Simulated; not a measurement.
# CH₅Al (singlet): one geometry, many settings at a displaced geometry (v2)

What do other methods and options give for CH₅Al (singlet) at this geometry, and how long do they take?

Method: the settings change from run to run; program: unnamed code, Gaussian basis.

18 further runs of the same task are left out: 9 that didn't finish, 9 set aside as unsound or not needed.

**1. What is computed**

The geometry is a PBE0/def2-TZVP stationary point (not a proven minimum) with its atoms shifted at random (size 0.100 Å).

7 atoms, charge 0, spin multiplicity 1.

Atoms are counted from 1 here; the program's logs count them from 0.

Bond lengths: Al1–C2 1.946 Å, Al1–H3 1.574 Å, Al1–H4 1.669 Å, C2–H5 1.229 Å, C2–H6 0.939 Å, C2–H7 1.104 Å. Angles: C2–Al1–H3 119.6°, C2–Al1–H4 120.8°, H3–Al1–H4 118.9°, Al1–C2–H5 114.8°, Al1–C2–H6 123.5°, Al1–C2–H7 108.6°, H5–C2–H6 104.8°, H5–C2–H7 97.8°, H6–C2–H7 103.9°.

As a file:

```
Al    0.0516    0.0068    0.6569
C    -0.1133    0.0083   -1.2823
H    -0.0367    1.3666    1.4446
H     0.0464   -1.4254    1.5147
H    -0.0566   -1.1024   -1.8048
H    -0.7980    0.4552   -1.7442
H     0.8138    0.4255   -1.7141
```

**2. CCSDT on RHF/STO-3G**

File in.yaml:

```yaml
crystal:
  periodic: [false, false, false]
  atoms:
    - {symbol: Al, position_ang: [0.051589, 0.006767, 0.656884]}
    - {symbol: C, position_ang: [-0.113285, 0.008338, -1.282337]}
    - {symbol: H, position_ang: [-0.036664, 1.366615, 1.444638]}
    - {symbol: H, position_ang: [0.046444, -1.425374, 1.514709]}
    - {symbol: H, position_ang: [-0.056615, -1.102396, -1.804788]}
    - {symbol: H, position_ang: [-0.798026, 0.455173, -1.744150]}
    - {symbol: H, position_ang: [0.813781, 0.425482, -1.714090]}
basis:
  gaussian: {orbitals: STO-3G}
magnetization: {spin_polarized: false}
hamiltonian: {pseudopotentials: {relativity: none}}
correlation: {method: ccsdt, electrons: outside_noble_gas}
scf: {lower_state_search: off}
output: {forces: true}
```

On the command line:

```
$ dft run in.yaml --threads 1 --pin off --events-out ev --progress --plain --max-ram 2393MiB
```

What it wrote, shortened:

```text
Functional definition: HF
  name "HF"
  cite "Fock, Z. Phys. 61, 126 (1930) doi:10.1007/BF01340294"
  parent pbe
[...]
329 factors; integrals over basis functions are off by at most 4.1e-8 eV
[...]
mean field -7599.26325012 eV, -279.2677734764 hartree, gradient 9.3e-7 eV, S^2 0.000000; 0 other end points of the search recorded, 0 dependent functions left out
6 core orbitals not correlated: weight in the atoms' cores, before any rotation towards them, 0.999 or more for the frozen orbitals, at most 0.000 for the correlated occupied ones
reference -7599.26325012 eV, -279.2677734764 hartree; 6, 6 occupied and 7, 7 virtual orbitals, 329 factors
second order -2.37474578 eV of doubles, -0.00000000 eV of singles
cycle   1  -2.97359886 eV  change   -6.0e-1 eV  update   6.4e-2
[...]
cycle  11  -3.33242857 eV  change    2.2e-7 eV  update   5.1e-7
[...]
Total energy: -7602.59567869 eV, -279.3902379674 hartree
Atom 0 at     0.051589     0.006767     0.656884 Å, force    -1.000209    -1.194681     1.540733 eV/Å
Atom 1 at    -0.113285     0.008338    -1.282337 Å, force     8.785051    -8.396833     3.242810 eV/Å
Atom 2 at    -0.036664     1.366615     1.444638 Å, force     0.276905    -1.203784    -0.760352 eV/Å
Atom 3 at     0.046444    -1.425374     1.514709 Å, force     0.213014     2.412734    -1.515427 eV/Å
Atom 4 at    -0.056615    -1.102396    -1.804788 Å, force    -0.529220     2.765294     1.854101 eV/Å
Atom 5 at    -0.798026     0.455173    -1.744150 Å, force    -8.161790     5.133181    -4.505654 eV/Å
Atom 6 at     0.813781     0.425482    -1.714090 Å, force     0.416249     0.484088     0.143789 eV/Å
Dipole moment:     0.101650     0.033556     0.020957 e Å
Checks for a lower state left out: starts, cluster_reference, orbital_swaps, neighbouring_geometries, increment
```

It took 0.39 s on 1 thread of Arm Neoverse V2, shared host.

From the report: correlation -3.3324 eV; T1 0.006; largest double amplitude 0.08.

**3. CISD/cc-pVDZ**

Changes to in.yaml since step 2:

```diff
@@ -11,7 +11,4 @@
 basis:
-  gaussian: {orbitals: STO-3G}
-magnetization: {spin_polarized: false}
-hamiltonian: {pseudopotentials: {relativity: none}}
-correlation: {method: ccsdt, electrons: outside_noble_gas}
-scf: {lower_state_search: off}
-output: {forces: true}
+  gaussian: {orbitals: cc-pVDZ}
+correlation: {active_space: {ras: {orbitals: [6, 0, 45], electrons: 12, max_holes: 2, max_particles: 2}, fixed_orbitals: true}}
+accuracy: high
```

Launched as before.

What it wrote:

```text
Functional definition: HF
  name "HF"
  cite "Fock, Z. Phys. 61, 126 (1930) doi:10.1007/BF01340294"
  parent pbe
  exchange = exact_x
  correlation = 0
1317 factors; integrals over basis functions are off by at most 3.4e-9 eV
mean field evaluation 1: about -7689.4521 eV, gradient 2.4e1 eV
mean field evaluation 2: about -7689.4551 eV, gradient 2.4e1 eV
mean field evaluation 4: about -7691.1038 eV, gradient 1.9e0 eV
mean field evaluation 8: about -7691.1222 eV, gradient 3.0e-4 eV
mean field -7691.12219602 eV, -282.6435274740 hartree, gradient 1.9e-8 eV, S^2 0.000000; 0 other end points of the search recorded, 0 dependent functions left out
reference -7691.12219602 eV, -282.6435274740 hartree; 12, 12 occupied and 45, 45 virtual orbitals, 1317 factors
state -7697.56227433 eV, -282.8801959864 hartree
Total energy: -7697.56227433 eV, -282.8801959864 hartree
```

Run time: 2.5 s. Hardware: 1 thread of Arm Neoverse V2, shared host.

From the report: 103,141 determinants.

**4. BCCD on UHF/cc-pVDZ**

Changes to in.yaml since step 3:

```diff
@@ -12,3 +12,4 @@
   gaussian: {orbitals: cc-pVDZ}
-correlation: {active_space: {ras: {orbitals: [6, 0, 45], electrons: 12, max_holes: 2, max_particles: 2}, fixed_orbitals: true}}
-accuracy: high
+magnetization: {spin_polarized: true, initial_magnetization: 0}
+correlation: {method: bccd, electrons: outside_noble_gas}
+output: {forces: true}
```

The command is unchanged.

What it wrote, shortened:

```text
Functional definition: HF
  name "HF"
  cite "Fock, Z. Phys. 61, 126 (1930) doi:10.1007/BF01340294"
  parent pbe
[...]
525 factors; integrals over basis functions are off by at most 1.3e-3 eV
[...]
mean field -7691.12213087 eV, -282.6435250796 hartree, gradient 1.9e-6 eV, S^2 0.000000; 0 other end points of the search recorded, 0 dependent functions left out
6 core orbitals not correlated: weight in the atoms' cores, before any rotation towards them, 1.000 or more for the frozen orbitals, at most 0.000 for the correlated occupied ones
reference -7691.12213087 eV, -282.6435250796 hartree; 6, 6 occupied and 45, 45 virtual orbitals, 525 factors
second order -6.00293556 eV of doubles, -0.00000000 eV of singles
cycle   1  -6.72538681 eV  change   -7.2e-1 eV  update   6.1e-2
[...]
cycle  10  -6.99257989 eV  change    4.2e-7 eV  update   2.2e-6
[...]
Total energy: -7698.11471076 eV, -282.9004976508 hartree
Atom 0 at     0.051589     0.006767     0.656884 Å, force    -0.610048    -0.970336     0.674992 eV/Å
Atom 1 at    -0.113285     0.008338    -1.282337 Å, force     7.175063    -7.092165     2.104670 eV/Å
Atom 2 at    -0.036664     1.366615     1.444638 Å, force     0.160467     0.200328     0.132803 eV/Å
Atom 3 at     0.046444    -1.425374     1.514709 Å, force     0.189465     0.767133    -0.456705 eV/Å
Atom 4 at    -0.056615    -1.102396    -1.804788 Å, force    -0.332660     2.265397     1.493823 eV/Å
Atom 5 at    -0.798026     0.455173    -1.744150 Å, force    -6.975646     4.479306    -4.056489 eV/Å
Atom 6 at     0.813781     0.425482    -1.714090 Å, force     0.393360     0.350336     0.106905 eV/Å
Dipole moment:     0.090260     0.051034    -0.164504 e Å
```

Run time: 4.8 s. Hardware: 1 thread of Arm Neoverse V2, shared host; peak memory 0.28 GiB.

From the report: ⟨S²⟩ of the determinant 0.000 (pure singlet: 0.00); correlation -6.9926 eV; largest double amplitude 0.04.

**5. CCSDT(Q)/B on RHF/6-31G**

Changes to in.yaml since step 4:

```diff
@@ -11,5 +11,4 @@
 basis:
-  gaussian: {orbitals: cc-pVDZ}
-magnetization: {spin_polarized: true, initial_magnetization: 0}
-correlation: {method: bccd, electrons: outside_noble_gas}
-output: {forces: true}
+  gaussian: {orbitals: 6-31G}
+magnetization: {spin_polarized: false}
+correlation: {method: ccsdt_q_b, electrons: valence}
```

The command is unchanged.

What it wrote, shortened:

```text
Functional definition: HF
  name "HF"
  cite "Fock, Z. Phys. 61, 126 (1930) doi:10.1007/BF01340294"
  parent pbe
[...]
740 factors; integrals over basis functions are off by at most 1.9e-7 eV
[...]
mean field -7689.68040899 eV, -282.5905427780 hartree, gradient 2.9e-6 eV, S^2 0.000000; 0 other end points of the search recorded, 0 dependent functions left out
6 core orbitals not correlated: weight in the atoms' cores, before any rotation towards them, 1.000 or more for the frozen orbitals, at most 0.000 for the correlated occupied ones
reference -7689.68040899 eV, -282.5905427780 hartree; 6, 6 occupied and 20, 20 virtual orbitals, 740 factors
second order -3.56864140 eV of doubles, -0.00000000 eV of singles
cycle   1  -4.08053339 eV  change   -5.1e-1 eV  update   6.5e-2
[...]
cycle  14  -4.44436929 eV  change   -3.7e-7 eV  update   2.1e-7
perturbative correction -0.00419723 eV, -0.0001542455 hartree
Total energy: -7694.12897552 eV, -282.7540245823 hartree
```

Wall time 2.1 s (1 thread of Arm Neoverse V2, shared host).

From the report: correlation -4.4486 eV; T1 0.010; largest double amplitude 0.04.

**6. CCSDTQ on UHF/STO-3G**

Changes to in.yaml since step 5:

```diff
@@ -11,4 +11,4 @@
 basis:
-  gaussian: {orbitals: 6-31G}
-magnetization: {spin_polarized: false}
-correlation: {method: ccsdt_q_b, electrons: valence}
+  gaussian: {orbitals: STO-3G, point_charges: [{charge: 0.50, position_ang: [5.255, -0.222, 0.431]}]}
+magnetization: {spin_polarized: true, initial_magnetization: 0}
+correlation: {method: ccsdtq, electrons: outside_noble_gas}
```

Launched as before.

What it wrote, shortened:

```text
Functional definition: HF
  name "HF"
  cite "Fock, Z. Phys. 61, 126 (1930) doi:10.1007/BF01340294"
  parent pbe
[...]
329 factors; integrals over basis functions are off by at most 4.1e-8 eV
[...]
mean field -7599.17091645 eV, -279.2643802766 hartree, gradient 6.5e-7 eV, S^2 0.000000; 0 other end points of the search recorded, 0 dependent functions left out
6 core orbitals not correlated: weight in the atoms' cores, before any rotation towards them, 0.999 or more for the frozen orbitals, at most 0.000 for the correlated occupied ones
reference -7599.17091645 eV, -279.2643802766 hartree; 6, 6 occupied and 7, 7 virtual orbitals, 329 factors
second order -2.37995499 eV of doubles, -0.00000000 eV of singles
cycle   1  -2.98025666 eV  change   -6.0e-1 eV  update   6.4e-2
[...]
cycle  12  -3.34302132 eV  change    3.8e-8 eV  update   7.8e-7
Total energy: -7602.51393777 eV, -279.3872340440 hartree
```

It took 12 s on 1 thread of Arm Neoverse V2, shared host.

From the report: ⟨S²⟩ of the determinant 0.000 (pure singlet: 0.00); correlation -3.3430 eV; T1 0.006; largest double amplitude 0.08.

**7. The runs in one table**

Where basis and cores are those of an earlier RCCSDT(Q)/cc-pVDZ run (-7698.3065 eV), and the state is the same kind, the miss against it is given.

```csv
level,correlated,functions,energy (eV),from RCCSDT(Q) (meV),time
CCSDT on RHF/STO-3G,outside noble gas,19,-7602.5957,,0.39 s
CISD/cc-pVDZ,outside noble gas,57,-7697.5623,744.2,2.5 s
BCCD on UHF/cc-pVDZ,outside noble gas,57,-7698.1147,191.8,4.8 s
CCSDT(Q)/B on RHF/6-31G,valence,32,-7694.1290,,2.1 s
CCSDTQ on UHF/STO-3G (beside a point charge),outside noble gas,19,-7602.5139,,12 s
```

**8. Outcome**

| quantity | value |
| --- | --- |
| runs | 5 |
| quickest | CCSDT on RHF/STO-3G, 0.39 s |
| slowest | CCSDTQ on UHF/STO-3G (beside a point charge), 12 s |

In words: Total energies in different bases, with other cores or another treatment of relativity can't be set against each other. CCSDTQ on UHF/STO-3G (beside a point charge) took 31 times as long as CCSDT on RHF/STO-3G; the jobs differ in more than the method. Among the correlated runs with a miss given, it spans +192 to +744 meV.
